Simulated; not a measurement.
# AlBH+ (triplet): correlated methods under varied settings

What do other methods and options give for AlBH+ (triplet) at this geometry, and how long do they take?

The runs use an electronic-structure code, Gaussian basis; the settings change from run to run.

24 further runs of the same task are left out: 2 for a known fault of the program, 8 that didn't finish, 14 set aside as unsound or not needed. Runs told in other sessions of the task aren't counted.

## (1) What is computed

The geometry is a PBE0/def2-TZVP stationary point (not a proven minimum) of the parent state, kept for this charge and spin.

3 atoms, charge 1, spin multiplicity 3.

Atoms are counted from 1 here; the program's logs count them from 0.

Bond lengths: B1–Al2 2.120 Å, B1–H3 1.196 Å. Angles: Al2–B1–H3 167.9°.

## (2) NEVPT4(SD)(4,3)/cc-pVDZ

in.yaml reads:

```yaml
crystal:
  periodic: [false, false, false]
  atoms:
    - {symbol: B, position_ang: [0.000000, -0.091982, 0.314337]}
    - {symbol: Al, position_ang: [0.000000, -0.033351, -1.805038]}
    - {symbol: H, position_ang: [0.000000, 0.125333, 1.490702]}
basis:
  gaussian: {orbitals: cc-pVDZ}
total_charge: 1
magnetization: {spin_polarized: false, initial_magnetization: 2}
correlation: {method: fic_nevpt4_sd, electrons: outside_noble_gas, active_space: {window: {electrons: 4, orbitals: 3}, states: [{multiplicity: 3, weights: [1, 1, 1]}]}}
scf: {lower_state_search: full}
```

Launch:

```console
$ dft run in.yaml --threads 1 --pin off --events-out ev --progress --plain --max-ram 2393MiB
```

The log of the run:

```text
Functional definition: HF
  name "HF"
  cite "Fock, Z. Phys. 61, 126 (1930) doi:10.1007/BF01340294"
  parent pbe
  exchange = exact_x
  correlation = 0
655 factors; integrals over basis functions are off by at most 2.0e-7 eV
mean field evaluation 1: about -7258.9249 eV, gradient 1.0e1 eV
mean field evaluation 2: about -7258.9574 eV, gradient 1.0e1 eV
mean field evaluation 4: about -7260.1684 eV, gradient 1.8e0 eV
mean field evaluation 8: about -7260.2741 eV, gradient 3.7e-1 eV
mean field evaluation 16: about -7260.2838 eV, gradient 5.7e-6 eV
mean field evaluation 32: about -7260.3048 eV, gradient 4.8e-3 eV
mean field evaluation 64: about -7260.2838 eV, gradient 1.9e-6 eV
mean field evaluation 96: about -7260.2838 eV, gradient 5.5e-6 eV
mean field evaluation 128: about -7231.6234 eV, gradient 8.6e1 eV
mean field evaluation 160: about -7260.3048 eV, gradient 5.4e-3 eV
mean field evaluation 192: about -7260.3048 eV, gradient 5.7e-3 eV
mean field -7260.30480891 eV, -266.8112805162 hartree, gradient 1.9e-6 eV, S^2 2.000000; 13 other end points of the search recorded, 0 dependent functions left out
reference -7260.30480891 eV, -266.8112805162 hartree; 10, 8 occupied and 27, 29 virtual orbitals, 655 factors
state -7260.14868517 eV, -266.8055430744 hartree
state -7254.67458685 eV, -266.6043736717 hartree
state -7253.95291816 eV, -266.5778528366 hartree
state -7260.14868517 eV, -266.8055430744 hartree; corrected -7263.23520608 eV, -266.9189706257 hartree
state -7254.67458685 eV, -266.6043736717 hartree; corrected -7259.62218332 eV, -266.7861944882 hartree
state -7253.95291816 eV, -266.5778528366 hartree; corrected -7257.85577867 eV, -266.7212803148 hartree
Total energy: -7260.23772269 eV, -266.8088151429 hartree
```

Run time: 2.1 s. Hardware: 1 thread of Intel Xeon at 2.60GHz, shared host.

From the report: 9 determinants; active occupations (of the averaged states) 1.33, 1.33, 1.33.

## (3) CASCI(4,5)/cc-pVDZ

in.yaml reads:

```yaml
crystal:
  periodic: [false, false, false]
  atoms:
    - {symbol: B, position_ang: [0.000000, -0.091982, 0.314337]}
    - {symbol: Al, position_ang: [0.000000, -0.033351, -1.805038]}
    - {symbol: H, position_ang: [0.000000, 0.125333, 1.490702]}
basis:
  gaussian: {orbitals: cc-pVDZ}
total_charge: 1
magnetization: {spin_polarized: false, initial_magnetization: 2}
correlation: {active_space: {window: {electrons: 4, orbitals: 5}, fixed_orbitals: true, states: [{multiplicity: 3, weights: [1, 0.5, 0.5, 0.5]}], root: 3}}
scf: {lower_state_search: off}
output: {forces: true}
```

Launched as before.

The log of the run, cut to the lines that bear on the results:

```text
Functional definition: HF
  name "HF"
  cite "Fock, Z. Phys. 61, 126 (1930) doi:10.1007/BF01340294"
  parent pbe
[...]
655 factors; integrals over basis functions are off by at most 2.0e-7 eV
[...]
mean field -7260.30480891 eV, -266.8112805162 hartree, gradient 1.9e-6 eV, S^2 2.000000; 1 other end points of the search recorded, 0 dependent functions left out
reference -7260.30480891 eV, -266.8112805162 hartree; 10, 8 occupied and 27, 29 virtual orbitals, 655 factors
state -7260.44671745 eV, -266.8164955589 hartree
state -7259.72554774 eV, -266.7899930606 hartree
state -7257.60561768 eV, -266.7120870680 hartree
state -7256.79262056 eV, -266.6822099749 hartree
[...]
Total energy: -7256.79262056 eV, -266.6822099749 hartree
Atom 0 at     0.000000    -0.091982     0.314337 Å, force    -0.000000    -0.137865     4.491830 eV/Å
Atom 1 at     0.000000    -0.033351    -1.805038 Å, force     0.000000     0.179481    -3.445847 eV/Å
Atom 2 at     0.000000     0.125333     1.490702 Å, force     0.000000    -0.041616    -1.045983 eV/Å
Dipole moment:     0.000000    -0.067137     0.703983 e Å
Checks for a lower state left out: starts, cluster_reference, orbital_swaps, neighbouring_geometries, increment
```

Wall time 0.87 s (1 thread of Intel Xeon at 2.60GHz, shared host).

From the report: 52 determinants; active occupations (of the averaged states) 1.95, 0.84, 0.61, 0.40, 0.20.

## (4) CISDT/cc-pVDZ

in.yaml reads:

```yaml
crystal:
  periodic: [false, false, false]
  atoms:
    - {symbol: B, position_ang: [0.000000, -0.091982, 0.314337]}
    - {symbol: Al, position_ang: [0.000000, -0.033351, -1.805038]}
    - {symbol: H, position_ang: [0.000000, 0.125333, 1.490702]}
basis:
  gaussian: {orbitals: cc-pVDZ, fitting: {mean_field: def2-universal-jkfit}}
total_charge: 1
magnetization: {spin_polarized: false, initial_magnetization: 2}
correlation: {active_space: {ras: {orbitals: [2, 2, 27], electrons: 6, max_holes: 3, max_particles: 3}, fixed_orbitals: true}}
scf: {lower_state_search: full}
output: {forces: true}
```

Launched as before.

The log of the run, cut to the lines that bear on the results:

```text
Functional definition: HF
  name "HF"
  cite "Fock, Z. Phys. 61, 126 (1930) doi:10.1007/BF01340294"
  parent pbe
[...]
221 factors; integrals over basis functions are off by at most 2.7e-1 eV
[...]
mean field -7260.30476521 eV, -266.8112789102 hartree, gradient 1.4e-6 eV, S^2 2.000000; 13 other end points of the search recorded, 0 dependent functions left out
reference -7260.30476521 eV, -266.8112789102 hartree; 10, 8 occupied and 27, 29 virtual orbitals, 221 factors
state -7263.27799987 eV, -266.9205432687 hartree
[...]
Total energy: -7263.27799987 eV, -266.9205432687 hartree
Atom 0 at     0.000000    -0.091982     0.314337 Å, force    -0.000000     0.179011    -0.220607 eV/Å
Atom 1 at     0.000000    -0.033351    -1.805038 Å, force     0.000000    -0.068861     0.198978 eV/Å
Atom 2 at     0.000000     0.125333     1.490702 Å, force    -0.000000    -0.110150     0.021629 eV/Å
Dipole moment:    -0.000000     0.026959    -0.195087 e Å
```

Run time: 3.1 s. Hardware: 1 thread of Intel Xeon at 2.60GHz, shared host.

From the report: 246,655 determinants.

## (5) BCCD(T) on ROHF/cc-pVDZ

in.yaml reads:

```yaml
crystal:
  periodic: [false, false, false]
  atoms:
    - {symbol: B, position_ang: [0.000000, -0.091982, 0.314337]}
    - {symbol: Al, position_ang: [0.000000, -0.033351, -1.805038]}
    - {symbol: H, position_ang: [0.000000, 0.125333, 1.490702]}
basis:
  gaussian: {orbitals: cc-pVDZ}
total_charge: 1
magnetization: {spin_polarized: false, initial_magnetization: 2}
correlation: {method: bccd_t, electrons: outside_noble_gas, diis_vectors: 1}
output: {forces: true}
```

The command is unchanged.

The log of the run, cut to the lines that bear on the results:

```text
Functional definition: HF
  name "HF"
  cite "Fock, Z. Phys. 61, 126 (1930) doi:10.1007/BF01340294"
  parent pbe
[...]
359 factors; integrals over basis functions are off by at most 7.2e-4 eV
[...]
mean field -7260.30479308 eV, -266.8112799344 hartree, gradient 1.5e-8 eV, S^2 2.000000; 12 other end points of the search recorded, 0 dependent functions left out
[...]
determinant -7260.30479308 eV, -266.8112799344 hartree, with singles and doubles -7263.23039813 eV, -266.9187939370 hartree
determinant -7260.28375963 eV, -266.8105069693 hartree, with singles and doubles -7263.21788361 eV, -266.9183340368 hartree
determinant -7257.34559802 eV, -266.7025315217 hartree, with singles and doubles -7261.02165852 eV, -266.8376242534 hartree
determinant -7257.04719905 eV, -266.6915655617 hartree, with singles and doubles -7260.16014250 eV, -266.8059641234 hartree
[...]
6 core orbitals not correlated: weight in the atoms' cores, before any rotation towards them, 1.000 or more for the frozen orbitals, at most 0.000 for the correlated occupied ones
reference -7260.30479308 eV, -266.8112799344 hartree; 4, 2 occupied and 27, 29 virtual orbitals, 359 factors
second order -2.16205384 eV of doubles, -0.06347798 eV of singles
cycle   1  -2.93115372 eV  change   -5.1e-3 eV  update   8.0e-3
[...]
cycle   3  -2.92881041 eV  change   -3.3e-9 eV  update   9.8e-9
perturbative correction -0.08715939 eV, -0.0032030484 hartree
[...]
Total energy: -7263.32076288 eV, -266.9221147802 hartree
Atom 0 at     0.000000    -0.091982     0.314337 Å, force    -0.000000     0.175404    -0.252485 eV/Å
Atom 1 at     0.000000    -0.033351    -1.805038 Å, force     0.000000    -0.069200     0.208859 eV/Å
Atom 2 at     0.000000     0.125333     1.490702 Å, force     0.000000    -0.106204     0.043625 eV/Å
Dipole moment:     0.000000     0.027026    -0.198577 e Å
```

Wall time 4.6 s (1 thread of Intel Xeon at 2.60GHz, shared host).

From the report: correlation -3.0160 eV; largest double amplitude 0.08.

## (6) CCSD(T) on ROHF/6-31++G**

in.yaml, as its differences from that of step 5:

```diff
@@ -7,6 +7,6 @@
 basis:
-  gaussian: {orbitals: cc-pVDZ}
+  gaussian: {orbitals: "6-31++G**", fitting: {mean_field: def2-universal-jkfit}}
 total_charge: 1
 magnetization: {spin_polarized: false, initial_magnetization: 2}
-correlation: {method: bccd_t, electrons: outside_noble_gas, diis_vectors: 1}
+correlation: {method: ccsd_t, electrons: all}
 output: {forces: true}
```

Same command.

The log of the run, cut to the lines that bear on the results:

```text
Functional definition: HF
  name "HF"
  cite "Fock, Z. Phys. 61, 126 (1930) doi:10.1007/BF01340294"
  parent pbe
[...]
221 factors; integrals over basis functions are off by at most 2.4e-1 eV
[...]
mean field -7259.88576946 eV, -266.7958811004 hartree, gradient 1.9e-8 eV, S^2 2.000000; 12 other end points of the search recorded, 0 dependent functions left out
[...]
determinant -7259.88576946 eV, -266.7958811004 hartree, with singles and doubles -7263.18996648 eV, -266.9173081010 hartree
determinant -7259.85917783 eV, -266.7949038758 hartree, with singles and doubles -7263.17174732 eV, -266.9166385593 hartree
determinant -7256.89939614 eV, -266.6861339052 hartree, with singles and doubles -7260.95254357 eV, -266.8350843257 hartree
determinant -7256.66740709 eV, -266.6776084649 hartree, with singles and doubles -7260.17228163 eV, -266.8064102282 hartree
[...]
determinant -7259.88576946 eV, -266.7958811004 hartree, with singles and doubles -7263.18409872 eV, -266.9170924650 hartree
determinant -7259.85917783 eV, -266.7949038758 hartree, with singles and doubles -7263.16696363 eV, -266.9164627621 hartree
reference -7259.88576946 eV, -266.7958811004 hartree; 10, 8 occupied and 38, 40 virtual orbitals, 221 factors
second order -2.58917129 eV of doubles, -0.05802529 eV of singles
cycle   1  -3.29832897 eV  change    2.9e-7 eV  update   1.6e-6
[...]
cycle   9  -3.29832799 eV  change   4.7e-10 eV  update   1.1e-8
perturbative correction -0.10716106 eV, -0.0039380963 hartree
[...]
the multipliers restart with 30 DIIS vectors
Total energy: -7263.29125851 eV, -266.9210305145 hartree
Atom 0 at     0.000000    -0.091982     0.314337 Å, force    -0.000000     0.219869     0.046407 eV/Å
Atom 1 at     0.000000    -0.033351    -1.805038 Å, force     0.000000    -0.052613     0.473655 eV/Å
Atom 2 at     0.000000     0.125333     1.490702 Å, force     0.000000    -0.167256    -0.520062 eV/Å
Dipole moment:     0.000000     0.029225    -0.182208 e Å
```

Run time: 54 s. Hardware: 1 thread of Intel Xeon at 2.60GHz, shared host; peak memory 0.26 GiB.

From the report: correlation -3.4055 eV; T1 0.020; largest double amplitude 0.08.

## (7) All runs side by side

Where basis and cores are those of an earlier UCCSDT(Q)/cc-pVDZ run (-7263.3567 eV), and the records show the same count of frozen orbitals and kind of state, the miss against it is given; a blank cell means that this couldn't be shown.

| level | correlated | functions | energy (eV) | from UCCSDT(Q) (meV) | time |
| --- | --- | --- | --- | --- | --- |
| NEVPT4(SD)(4,3)/cc-pVDZ (mean of several states) | outside noble gas | 37 | -7260.2377 |  | 2.1 s |
| CASCI(4,5)/cc-pVDZ (excited root 3 of an average) |  | 37 | -7256.7926 |  | 0.87 s |
| CISDT/cc-pVDZ | valence | 37 | -7263.2780 |  | 3.1 s |
| BCCD(T) on ROHF/cc-pVDZ | outside noble gas | 37 | -7263.3208 | 35.9 | 4.6 s |
| CCSD(T) on ROHF/6-31++G** | all | 48 | -7263.2913 |  | 54 s |

## (8) Summary of results

| quantity | value |
| --- | --- |
| runs | 5 |
| quickest | CASCI(4,5)/cc-pVDZ (excited root 3 of an average), 0.87 s |
| slowest | CCSD(T) on ROHF/6-31++G**, 54 s |

Total energies in different bases, with other cores or another treatment of relativity can't be set against each other. CCSD(T) on ROHF/6-31++G** took 62 times as long as CASCI(4,5)/cc-pVDZ (excited root 3 of an average); the jobs differ in more than the method.
